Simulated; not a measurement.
# Property card for Zr$_{2}$Ni

Zr₂Ni:
```yaml
crystal:
  lattice:
    - [-3.18119, 3.18119, 2.54332]
    - [3.18119, -3.18119, 2.54332]
    - [3.18119, 3.18119, -2.54332]
  atoms:
    - { symbol: Zr, position: [0.16296, 0.66296, 0.82592] }
    - { symbol: Zr, position: [0.83704, 0.33704, 0.17408] }
    - { symbol: Zr, position: [0.66296, 0.83704, 0.50000] }
    - { symbol: Zr, position: [0.33704, 0.16296, 0.50000] }
    - { symbol: Ni, position: [0.75000, 0.75000, 0.00000] }
    - { symbol: Ni, position: [0.25000, 0.25000, 0.00000] }
```

Space group I4/mcm (No. 140); conventional cell a = b = 6.3624 Å, c = 5.0866 Å, α = β = γ = 90.00°.

Method: DFT-LDA with PAW potentials. The cell and atoms are relaxed at this level. Other levels are named where they apply.

### Cell and energy

```yaml
volume_per_atom: 17.16 Å³
density: 7.78 g/cm³
Formation energy from the elements (no fitted shifts): -0.36 eV/atom
```

### Electronic structure

```yaml
electronic_character: metallic (no gap)
Density of states at the Fermi level: 1.1 states/eV per atom (mean over ±0.08 eV)
```

### Mechanics

```yaml
Bulk modulus (Birch–Murnaghan fit): 138 GPa
Pressure derivative B′: 3.9
```

### Phonons

```yaml
highest_zone_centre_frequency: 235 cm⁻¹
zone_centre_stability: no imaginary mode at Γ
```

Measured values beside these (the calculation is for a static lattice, so differences also hold thermal and zero-point effects unless the basis says static lattice):

| quantity | measured | LDA | basis and source |
|---|---|---|---|
| ΔH_f (eV/atom) | -0.32 | -0.36 | room temperature; 298 K; as given in Amanda Wang, Ryan Kingsbury, Matthew McDermott et al., Scientific Reports (2021), doi:10.1038/s41598-021-94550-5 |

The workflow started from a Materials Project entry (that database holds measured and hypothetical structures alike); the Crystallography Open Database files this formula in space group No. 140, but the cells were not matched. Its standing as an ambient phase is unchecked. Symmetry was held in the LDA relaxation. The run is not spin-polarised. As this level gives no gap, phonon frequencies hold no LO–TO term and depend on the k-mesh and smearing (Fermi–Dirac, 0.1 eV here). Axis ratios of metals converge slowly with the k-mesh, so a and c are less sure than the volume. The references are the lowest solids computed at this level, not always the standard phases. Scalar-relativistic: spin–orbit coupling is off unless named, which matters more the heavier the elements.

Potentials: the later of the program's two PAW sets.
